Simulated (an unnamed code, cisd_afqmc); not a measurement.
System: C2H, charge 0, doublet. C2H (SMILES [C]#C, doublet).
B3LYP-D3(BJ)/def2-TZVP minimum from the unnamed code:
```
C
C 1 1.2000
H 1 1.0642 2 180.00
```
Charge 0, spin multiplicity 2.

Quantity: enthalpy of formation at 298 K (by atomisation, with harmonic B3LYP-D3(BJ) thermal terms and the atoms' measured values of the G2/97 table; no spin-orbit terms), in kJ/mol. Open shells are spin-unrestricted; no spin-orbit coupling. Correlated methods leave the cores frozen. Rows without X2C or -DK are non-relativistic. AFQMC is phaseless with a CISD trial state; ± is one standard error, without the phaseless bias. Outlying blocks are dropped, and bars are widened where a walk drifts. Over all cases where full CI ran beside it in this data, AFQMC minus full CI had a median of +0.1 mEh and passed +0.4 mEh in a tenth of the cases. CBS(X,Y): correlation extrapolated as X^-3, Hartree-Fock from the larger set (Q,5: extrapolated as (X+1)exp(-9√X)). A bracket is a step between two methods taken in the basis named. Functionals run without relativity, which enters their misses. 'core' is core correlation in cc-pwCVTZ, 'X2C' scalar relativity in cc-pVTZ-DK, both at CCSD(T). Where a partner has so few electrons that a lower coupled-cluster level is exact, that level stands in. The UHF reference of C2H ([C]#C, doublet) is spin-contaminated (<S^2> up to 0.36 over the pure value in the sets run).

Measured: 135.1 kcal/mol, 565.3 kJ/mol (G2/97 table in ASE (Curtiss et al.)); atomic spin-orbit terms, which the calculations lack, would raise the computed values.

```
level                                                                                                               program  enthalpy of formation at 298 K (kJ/mol)  error against that value
------------------------------------------------------------------------------------------------------  -------------------  ---------------------------------------  ------------------------
HF/aug-cc-pVDZ                                                                                                      unnamed                                    934.7                     369.4
r2SCANh/def2-TZVPD                                                                                                  unnamed                                    579.4                      14.1
MP2/cc-pV5Z                                                                                                         unnamed                                    595.2                      29.9
CCSD(T)/CBS(cc-pVTZ,cc-pVQZ)                                                                                        unnamed                                    578.9                      13.6
CCSDT(Q)/aug-cc-pVDZ                                                                                                unnamed                                    683.6                     118.3
CCSDT(Q)/cc-pVDZ                                                                                                    unnamed                                    682.6                     117.3
CCSDT(Q)/cc-pVTZ                                                                                                    unnamed                                    610.3                      45.0
AFQMC/CISD/aug-cc-pVDZ                                                                                           cisd_afqmc                              688.9 ± 1.2                     123.6
CCSD(T)/CBS(cc-pVQZ,cc-pV5Z) + [CCSDT(Q) - CCSD(T)]/cc-pVDZ + core + X2C                                            unnamed                                    567.2                       1.9
CCSD(T)/CBS(cc-pVQZ,cc-pV5Z) + [AFQMC/CISD - CCSD(T)]/cc-pVTZ + core + X2C                             unnamed + cisd_afqmc                              570.9 ± 1.1                       5.6
CCSD(T)/CBS(cc-pVQZ,cc-pV5Z) + [CCSDT(Q) - CCSD(T)]/cc-pVTZ + [CCSDTQ - CCSDT(Q)]/cc-pVDZ + core + X2C              unnamed                                    568.1                       2.8
```
